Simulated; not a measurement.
In the unnamed program at the PBEsol level (PAW), ZrMo$_{2}$ in the cubic Laves (MgCu2 type) structure (Fd-3m) relaxes to a = 7.532 Å. Its formation energy from the elements is -0.13 eV/atom, with no fitted shifts.

Electronic character: metallic (no gap). Gap from PBEsol with spin–orbit coupling: none (metallic).

The bulk modulus is 202 GPa. The relaxed-ion elastic constants in GPa are C11 = 272, C12 = 168, C44 = 66.6. The elastic constants imply a Debye temperature near 336 K. Bader charges are Mo -0.62, Zr +1.24 e.

Measured, for comparison: ΔH_f (eV/atom) -0.06 [room temperature; 298 K; as given in Amanda Wang, Ryan Kingsbury, Matthew McDermott et al., Scientific Reports (2021), doi:10.1038/s41598-021-94550-5] against -0.13. The calculation is for a static lattice.

The workflow started from an entry of the Crystallography Open Database (COD). Whether it is the stable phase at ambient conditions was not checked. The PBEsol relaxation kept the symmetry of its start; its stability against distortions is not shown here. No spin polarisation was allowed. As this level gives no gap, shear constants depend on the k-mesh and smearing (Fermi–Dirac, 0.1 eV here). The references are the lowest solids computed at this level, not always the standard phases. Scalar-relativistic: spin–orbit coupling is off unless named, which matters more the heavier the elements.

Potentials: the later of the program's two PAW sets.
